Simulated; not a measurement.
# CHAlN (doublet): one geometry, many settings at a displaced geometry (v1)

What do other methods and options give for CHAlN (doublet) at this geometry, and how long do they take?

Computed with an electronic-structure code, Gaussian basis. Level: the settings change from run to run.

19 further runs of the same task are left out: 9 that didn't finish, 10 set aside as unsound or not needed.

## 1. The system

The geometry is a PBE0/def2-TZVP stationary point (not a proven minimum) with its atoms shifted at random (size 0.040 Å).

4 atoms, charge 0, spin multiplicity 2.

Atoms are counted from 1 here; the program's logs count them from 0.

Bond lengths: Al1–N2 1.845 Å, N2–C3 1.245 Å, C3–H4 1.044 Å. Angles: Al1–N2–C3 176.5°, N2–C3–H4 134.0°.

## 2. BCCD(T) on ROHF/cc-pVDZ

in.yaml reads:

```yaml
crystal:
  periodic: [false, false, false]
  atoms:
    - {symbol: Al, position_ang: [0.002331, -0.115803, 2.197750]}
    - {symbol: N, position_ang: [0.001563, -0.141049, 0.353385]}
    - {symbol: C, position_ang: [0.049445, -0.217967, -0.888753]}
    - {symbol: H, position_ang: [-0.053339, 0.474819, -1.662381]}
basis:
  gaussian: {orbitals: cc-pVDZ}
magnetization: {spin_polarized: false, initial_magnetization: 1}
hamiltonian: {pseudopotentials: {relativity: scalar}}
correlation: {method: bccd_t, electrons: outside_noble_gas}
```

The run is started by

```
$ dft run in.yaml --threads 1 --pin off --events-out ev --progress --plain --max-ram 2393MiB
```

What it wrote (excerpt; [...] marks lines left out):

```text
Functional definition: HF
  name "HF"
  cite "Fock, Z. Phys. 61, 126 (1930) doi:10.1007/BF01340294"
  parent pbe
[...]
495 factors; integrals over basis functions are off by at most 1.0e-3 eV
[...]
mean field -9121.16114798 eV, -335.1964896431 hartree, gradient 3.1e-6 eV, S^2 0.750000; 5 other end points of the search recorded, 0 dependent functions left out
[...]
determinant -9121.16114798 eV, -335.1964896431 hartree, with singles and doubles -9130.61711622 eV, -335.5439900667 hartree
determinant -9119.63362229 eV, -335.1403541096 hartree, with singles and doubles -9129.51393183 eV, -335.5034487878 hartree
7 core orbitals not correlated: weight in the atoms' cores, before any rotation towards them, 1.000 or more for the frozen orbitals, at most 0.000 for the correlated occupied ones
reference -9121.16114798 eV, -335.1964896431 hartree; 7, 6 occupied and 37, 38 virtual orbitals, 495 factors
second order -8.72987560 eV of doubles, -0.07473358 eV of singles
cycle   1  -9.42102149 eV  change    3.5e-2 eV  update   2.1e-2
[...]
cycle  11  -9.42901935 eV  change   -6.0e-6 eV  update   8.2e-6
perturbative correction -0.43644788 eV, -0.0160391638 hartree
Total energy: -9131.02661521 eV, -335.5590388769 hartree
Relativity: scalar
```

Run time: 13 s. Hardware: 1 thread of AMD EPYC, shared host.

From the report: correlation -9.8655 eV; largest double amplitude 0.11.

## 3. NEVPT4(SD)(7,5)/STO-3G

in.yaml: that of step 2 with these lines changed.

```diff
@@ -8,5 +8,4 @@
 basis:
-  gaussian: {orbitals: cc-pVDZ}
+  gaussian: {orbitals: STO-3G}
 magnetization: {spin_polarized: false, initial_magnetization: 1}
-hamiltonian: {pseudopotentials: {relativity: scalar}}
-correlation: {method: bccd_t, electrons: outside_noble_gas}
+correlation: {method: fic_nevpt4_sd, electrons: outside_noble_gas, active_space: {window: {electrons: 7, orbitals: 5}}}
```

The command is unchanged.

What it wrote:

```text
Functional definition: HF
  name "HF"
  cite "Fock, Z. Phys. 61, 126 (1930) doi:10.1007/BF01340294"
  parent pbe
  exchange = exact_x
  correlation = 0
239 factors; integrals over basis functions are off by at most 4.4e-5 eV
mean field evaluation 1: about -8995.4147 eV, gradient 1.8e1 eV
mean field evaluation 2: about -8995.4689 eV, gradient 1.8e1 eV
mean field evaluation 4: about -8996.7242 eV, gradient 2.5e0 eV
mean field evaluation 8: about -8996.7778 eV, gradient 5.5e-2 eV
mean field evaluation 16: about -8994.9250 eV, gradient 5.0e-2 eV
mean field evaluation 32: about -8996.7303 eV, gradient 2.5e0 eV
mean field -8996.77659581 eV, -330.6254416619 hartree, gradient 1.3e-6 eV, S^2 0.750000; 3 other end points of the search recorded, 0 dependent functions left out
reference -8996.77659581 eV, -330.6254416619 hartree; 14, 13 occupied and 6, 7 virtual orbitals, 239 factors
state -8998.56642781 eV, -330.6912167745 hartree
state -8998.56642781 eV, -330.6912167745 hartree; corrected -9001.43095705 eV, -330.7964862824 hartree
Total energy: -9001.43095705 eV, -330.7964862824 hartree
```

It took 1.1 s on 1 thread of AMD EPYC, shared host.

From the report: 50 determinants; active occupations 2.00, 1.97, 1.90, 1.03, 0.11.

## 4. BCCD(T) on UHF/STO-3G

in.yaml: that of step 3 with these lines changed.

```diff
@@ -9,3 +9,4 @@
   gaussian: {orbitals: STO-3G}
-magnetization: {spin_polarized: false, initial_magnetization: 1}
-correlation: {method: fic_nevpt4_sd, electrons: outside_noble_gas, active_space: {window: {electrons: 7, orbitals: 5}}}
+magnetization: {spin_polarized: true, initial_magnetization: 1}
+correlation: {method: bccd_t, electrons: all}
+output: {forces: true}
```

Launched as before.

What it wrote (excerpt; [...] marks lines left out):

```text
Functional definition: HF
  name "HF"
  cite "Fock, Z. Phys. 61, 126 (1930) doi:10.1007/BF01340294"
  parent pbe
[...]
239 factors; integrals over basis functions are off by at most 4.4e-5 eV
[...]
mean field -8996.94042558 eV, -330.6314622948 hartree, gradient 8.6e-6 eV, S^2 0.999209; 6 other end points of the search recorded, 0 dependent functions left out
determinant -8996.94042558 eV, -330.6314622948 hartree, with singles and doubles -9001.68356128 eV, -330.8057693167 hartree
determinant -8995.67716332 eV, -330.5850382632 hartree, with singles and doubles -9000.12549711 eV, -330.7485115147 hartree
determinant -8994.93989991 eV, -330.5579443324 hartree, with singles and doubles -9000.15006698 eV, -330.7494144406 hartree
reference -8996.94042558 eV, -330.6314622948 hartree; 14, 13 occupied and 6, 7 virtual orbitals, 239 factors
second order -3.40940101 eV of doubles, -0.00000000 eV of singles
cycle   1  -4.72822146 eV  change    1.5e-2 eV  update   4.0e-2
[...]
cycle  18  -4.69365201 eV  change    5.0e-7 eV  update   4.3e-7
perturbative correction -0.13323552 eV, -0.0048963149 hartree
[...]
Total energy: -9001.76731311 eV, -330.8088471396 hartree
Atom 0 at     0.002331    -0.115803     2.197750 Å, force    -0.002220    -0.038307    -0.449140 eV/Å
Atom 1 at     0.001563    -0.141049     0.353385 Å, force    -0.134873     0.687353     1.554918 eV/Å
Atom 2 at     0.049445    -0.217967    -0.888753 Å, force     0.605780    -3.608599     1.243829 eV/Å
Atom 3 at    -0.053339     0.474819    -1.662381 Å, force    -0.468687     2.959553    -2.349607 eV/Å
Dipole moment:    -0.023590     0.124142     0.577042 e Å
```

It took 5.5 s on 1 thread of AMD EPYC, shared host.

From the report: ⟨S²⟩ of the determinant 0.999 (pure doublet: 0.75); correlation -4.8269 eV; largest double amplitude 0.11.

## 5. BCCD on ROHF/cc-pVDZ

in.yaml: that of step 4 with these lines changed.

```diff
@@ -8,5 +8,4 @@
 basis:
-  gaussian: {orbitals: STO-3G}
-magnetization: {spin_polarized: true, initial_magnetization: 1}
-correlation: {method: bccd_t, electrons: all}
-output: {forces: true}
+  gaussian: {orbitals: cc-pVDZ, point_charges: [{charge: 0.50, position_ang: [4.112, 0.494, -0.190]}]}
+magnetization: {spin_polarized: false, initial_magnetization: 1}
+correlation: {method: bccd, electrons: outside_noble_gas}
```

Launched as before.

What it wrote (excerpt; [...] marks lines left out):

```text
Functional definition: HF
  name "HF"
  cite "Fock, Z. Phys. 61, 126 (1930) doi:10.1007/BF01340294"
  parent pbe
[...]
495 factors; integrals over basis functions are off by at most 1.0e-3 eV
[...]
mean field -9109.28779285 eV, -334.7601518903 hartree, gradient 1.9e-6 eV, S^2 0.750000; 5 other end points of the search recorded, 0 dependent functions left out
[...]
determinant -9109.28779285 eV, -334.7601518903 hartree, with singles and doubles -9118.73506424 eV, -335.1073327103 hartree
determinant -9107.80932212 eV, -334.7058190932 hartree, with singles and doubles -9117.67091471 eV, -335.0682259362 hartree
7 core orbitals not correlated: weight in the atoms' cores, before any rotation towards them, 1.000 or more for the frozen orbitals, at most 0.000 for the correlated occupied ones
reference -9109.28779285 eV, -334.7601518903 hartree; 7, 6 occupied and 37, 38 virtual orbitals, 495 factors
second order -8.71895408 eV of doubles, -0.07478892 eV of singles
cycle   1  -9.41314651 eV  change    3.4e-2 eV  update   2.0e-2
[...]
cycle  13  -9.42056435 eV  change    6.7e-6 eV  update   1.4e-5
Total energy: -9118.70835720 eV, -335.1063512446 hartree
```

Wall time 12 s (1 thread of AMD EPYC, shared host).

From the report: correlation -9.4206 eV; largest double amplitude 0.11.

## 6. CISD/def2-SVP

in.yaml: that of step 5 with these lines changed.

```diff
@@ -8,4 +8,5 @@
 basis:
-  gaussian: {orbitals: cc-pVDZ, point_charges: [{charge: 0.50, position_ang: [4.112, 0.494, -0.190]}]}
+  gaussian: {orbitals: def2-SVP}
 magnetization: {spin_polarized: false, initial_magnetization: 1}
-correlation: {method: bccd, electrons: outside_noble_gas}
+correlation: {active_space: {ras: {orbitals: [6, 1, 37], electrons: 13, max_holes: 2, max_particles: 2}, fixed_orbitals: true}}
+accuracy: high
```

The command is unchanged.

What it wrote:

```text
Functional definition: HF
  name "HF"
  cite "Fock, Z. Phys. 61, 126 (1930) doi:10.1007/BF01340294"
  parent pbe
  exchange = exact_x
  correlation = 0
1020 factors; integrals over basis functions are off by at most 3.6e-9 eV
mean field evaluation 1: about -9103.0699 eV, gradient 2.6e1 eV
mean field evaluation 2: about -9103.0736 eV, gradient 2.6e1 eV
mean field evaluation 4: about -9104.9253 eV, gradient 4.2e0 eV
mean field evaluation 8: about -9105.0136 eV, gradient 1.4e-1 eV
mean field evaluation 16: about -9104.1628 eV, gradient 5.3e0 eV
mean field evaluation 32: about -9103.2526 eV, gradient 4.1e0 eV
mean field -9105.01401134 eV, -334.6030933166 hartree, gradient 2.8e-8 eV, S^2 0.750000; 5 other end points of the search recorded, 0 dependent functions left out
reference -9105.01401134 eV, -334.6030933166 hartree; 14, 13 occupied and 37, 38 virtual orbitals, 1020 factors
state -9113.36598636 eV, -334.9100227372 hartree
Total energy: -9113.36598636 eV, -334.9100227372 hartree
```

It took 14 s on 1 thread of AMD EPYC, shared host.

From the report: 128,582 determinants.

## 7. CCSD on ROHF/STO-3G

in.yaml: that of step 6 with these lines changed.

```diff
@@ -8,5 +8,5 @@
 basis:
-  gaussian: {orbitals: def2-SVP}
+  gaussian: {orbitals: STO-3G}
 magnetization: {spin_polarized: false, initial_magnetization: 1}
-correlation: {active_space: {ras: {orbitals: [6, 1, 37], electrons: 13, max_holes: 2, max_particles: 2}, fixed_orbitals: true}}
+correlation: {method: ccsd, electrons: outside_noble_gas}
 accuracy: high
```

The command is unchanged.

What it wrote (excerpt; [...] marks lines left out):

```text
Functional definition: HF
  name "HF"
  cite "Fock, Z. Phys. 61, 126 (1930) doi:10.1007/BF01340294"
  parent pbe
[...]
347 factors; integrals over basis functions are off by at most 1.0e-8 eV
[...]
mean field -8996.77670836 eV, -330.6254457979 hartree, gradient 2.8e-8 eV, S^2 0.750000; 4 other end points of the search recorded, 0 dependent functions left out
[...]
determinant -8996.77670836 eV, -330.6254457979 hartree, with singles and doubles -9001.46936403 eV, -330.7978977129 hartree
determinant -8994.92252406 eV, -330.5573057819 hartree, with singles and doubles -8999.97129739 eV, -330.7428447793 hartree
7 core orbitals not correlated: weight in the atoms' cores, before any rotation towards them, 1.000 or more for the frozen orbitals, at most 0.000 for the correlated occupied ones
reference -8996.77670836 eV, -330.6254457979 hartree; 7, 6 occupied and 6, 7 virtual orbitals, 347 factors
second order -3.98631820 eV of doubles, -0.01627309 eV of singles
cycle   1  -4.69285706 eV  change   -2.0e-4 eV  update   1.3e-3
[...]
cycle  25  -4.69388758 eV  change  -6.5e-10 eV  update  5.3e-10
Total energy: -9001.47059594 eV, -330.7979429848 hartree
```

Run time: 1.8 s. Hardware: 1 thread of AMD EPYC, shared host.

From the report: correlation -4.6939 eV; T1 0.024; largest double amplitude 0.11.

## 8. CISD/6-31G

in.yaml: that of step 7 with these lines changed.

```diff
@@ -8,5 +8,5 @@
 basis:
-  gaussian: {orbitals: STO-3G}
+  gaussian: {orbitals: 6-31G}
 magnetization: {spin_polarized: false, initial_magnetization: 1}
-correlation: {method: ccsd, electrons: outside_noble_gas}
-accuracy: high
+correlation: {active_space: {ras: {orbitals: [6, 1, 19], electrons: 13, max_holes: 2, max_particles: 2}, fixed_orbitals: true}}
+scf: {lower_state_search: off}
```

Same command.

What it wrote:

```text
Functional definition: HF
  name "HF"
  cite "Fock, Z. Phys. 61, 126 (1930) doi:10.1007/BF01340294"
  parent pbe
  exchange = exact_x
  correlation = 0
these checks for a lower state are left out or cut short: stability, starts, cluster_reference, orbital_swaps, neighbouring_geometries, increment
429 factors; integrals over basis functions are off by at most 2.6e-4 eV
mean field evaluation 1: about -9105.5570 eV, gradient 2.7e1 eV
mean field evaluation 2: about -9105.5646 eV, gradient 2.7e1 eV
mean field evaluation 4: about -9107.4882 eV, gradient 3.9e0 eV
mean field evaluation 8: about -9107.5744 eV, gradient 1.2e-1 eV
mean field -9107.57407477 eV, -334.6971739125 hartree, gradient 1.6e-6 eV, S^2 0.750000; 0 other end points of the search recorded, 0 dependent functions left out
reference -9107.57407477 eV, -334.6971739125 hartree; 14, 13 occupied and 19, 20 virtual orbitals, 429 factors
state -9113.40801573 eV, -334.9115672883 hartree
Total energy: -9113.40801573 eV, -334.9115672883 hartree
Checks for a lower state left out: stability, starts, cluster_reference, orbital_swaps, neighbouring_geometries, increment
```

It took 2.9 s on 1 thread of AMD EPYC, shared host.

From the report: 34,226 determinants.

## 9. CCSDT(Q) on ROHF/STO-3G

in.yaml: that of step 8 with these lines changed.

```diff
@@ -8,5 +8,4 @@
 basis:
-  gaussian: {orbitals: 6-31G}
+  gaussian: {orbitals: STO-3G}
 magnetization: {spin_polarized: false, initial_magnetization: 1}
-correlation: {active_space: {ras: {orbitals: [6, 1, 19], electrons: 13, max_holes: 2, max_particles: 2}, fixed_orbitals: true}}
-scf: {lower_state_search: off}
+correlation: {method: ccsdt_q, electrons: outside_noble_gas}
```

Launched as before.

What it wrote (excerpt; [...] marks lines left out):

```text
Functional definition: HF
  name "HF"
  cite "Fock, Z. Phys. 61, 126 (1930) doi:10.1007/BF01340294"
  parent pbe
[...]
341 factors; integrals over basis functions are off by at most 4.0e-8 eV
[...]
mean field -8996.77670836 eV, -330.6254457978 hartree, gradient 1.4e-6 eV, S^2 0.750000; 4 other end points of the search recorded, 0 dependent functions left out
[...]
determinant -8996.77670836 eV, -330.6254457978 hartree, with singles and doubles -9001.46936350 eV, -330.7978976937 hartree
determinant -8994.92252406 eV, -330.5573057817 hartree, with singles and doubles -8999.97129857 eV, -330.7428448227 hartree
7 core orbitals not correlated: weight in the atoms' cores, before any rotation towards them, 1.000 or more for the frozen orbitals, at most 0.000 for the correlated occupied ones
reference -8996.77670836 eV, -330.6254457978 hartree; 7, 6 occupied and 6, 7 virtual orbitals, 341 factors
second order -3.98631820 eV of doubles, -0.01627309 eV of singles
cycle   1  -4.26084452 eV  change   -2.6e-1 eV  update   1.1e-1
[...]
cycle  20  -4.82726744 eV  change    1.0e-6 eV  update   6.8e-7
perturbative correction -0.02144853 eV, -0.0007882189 hartree
Total energy: -9001.62542433 eV, -330.8036328231 hartree
```

Wall time 4.1 s (1 thread of AMD EPYC, shared host).

From the report: correlation -4.8487 eV; T1 0.022; largest double amplitude 0.11.

## 10. MP2 on UHF/def2-SVP

in.yaml: that of step 9 with these lines changed.

```diff
@@ -8,4 +8,8 @@
 basis:
-  gaussian: {orbitals: STO-3G}
-magnetization: {spin_polarized: false, initial_magnetization: 1}
-correlation: {method: ccsdt_q, electrons: outside_noble_gas}
+  gaussian: {orbitals: def2-SVP, fitting: {mean_field: def2-universal-jkfit}}
+magnetization: {spin_polarized: true, initial_magnetization: 1}
+hamiltonian: {pseudopotentials: {relativity: scalar}}
+correlation: {method: mp2, electrons: all}
+accuracy: high
+scf: {lower_state_search: full}
+output: {forces: true}
```

Launched as before.

What it wrote (excerpt; [...] marks lines left out):

```text
Functional definition: HF
  name "HF"
  cite "Fock, Z. Phys. 61, 126 (1930) doi:10.1007/BF01340294"
  parent pbe
[...]
298 factors; integrals over basis functions are off by at most 2.1e-1 eV
[...]
mean field -9117.05071468 eV, -335.0454340056 hartree, gradient 2.1e-8 eV, S^2 0.804737; 10 other end points of the search recorded, 0 dependent functions left out
reference -9117.05071468 eV, -335.0454340056 hartree; 14, 13 occupied and 37, 38 virtual orbitals, 298 factors
second order -8.85395999 eV of doubles, -0.00000000 eV of singles
[...]
Total energy: -9125.90467467 eV, -335.3708110338 hartree
Relativity: scalar
Atom 0 at     0.002331    -0.115803     2.197750 Å, force    -0.004220    -0.051343    -0.281924 eV/Å
Atom 1 at     0.001563    -0.141049     0.353385 Å, force     0.107735     0.190112    -3.826381 eV/Å
Atom 2 at     0.049445    -0.217967    -0.888753 Å, force     0.212223    -2.125452     5.748293 eV/Å
Atom 3 at    -0.053339     0.474819    -1.662381 Å, force    -0.315738     1.986684    -1.639987 eV/Å
Dipole moment:    -0.030269     0.206243    -0.153504 e Å
```

Wall time 7 s (1 thread of AMD EPYC, shared host).

From the report: ⟨S²⟩ of the determinant 0.805 (pure doublet: 0.75).

## 11. All runs side by side

```tsv
level	correlated	functions	energy (eV)	time
BCCD(T) on ROHF/cc-pVDZ (relativity set)	outside noble gas	51	-9131.0266	13 s
NEVPT4(SD)(7,5)/STO-3G	outside noble gas	20	-9001.4310	1.1 s
BCCD(T) on UHF/STO-3G	all	20	-9001.7673	5.5 s
BCCD on ROHF/cc-pVDZ (beside a point charge)	outside noble gas	51	-9118.7084	12 s
CISD/def2-SVP	outside noble gas	51	-9113.3660	14 s
CCSD on ROHF/STO-3G	outside noble gas	20	-9001.4706	1.8 s
CISD/6-31G	outside noble gas	33	-9113.4080	2.9 s
CCSDT(Q) on ROHF/STO-3G	outside noble gas	20	-9001.6254	4.1 s
MP2 on UHF/def2-SVP (relativity set)	all	51	-9125.9047	7 s
```

## 12. What came out

```
quantity                          value
    runs                              9
quickest  NEVPT4(SD)(7,5)/STO-3G, 1.1 s
 slowest            CISD/def2-SVP, 14 s
```

In words: Total energies in different bases, with other cores or another treatment of relativity can't be set against each other. CISD/def2-SVP took 13 times as long as NEVPT4(SD)(7,5)/STO-3G; the jobs differ in more than the method.
